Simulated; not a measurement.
In the unnamed program at the PBEsol level (PAW), Cu in the fcc (Cu type) structure (Fm-3m) relaxes to a = 3.563 Å. Cu has 12 nearest neighbours from 2.52 Å (cuboctahedral).

Electronic character: metallic (no gap).

Measured, for comparison: a (Å) 3.595 [static lattice; 0 K; as given in Gábor I. Csonka, John P. Perdew, Adrienn Ruzsinszky et al., Physical Review B (2009), arXiv:0903.4037] against 3.563. The calculation is for a static lattice.

The PBEsol relaxation kept the symmetry of its start. The run is not spin-polarised.

Potentials: the earlier of the program's two PAW sets. The files were generated under PBE; for other functionals the program regenerates the frozen cores, and for LDA and PBEsol the local potential too.
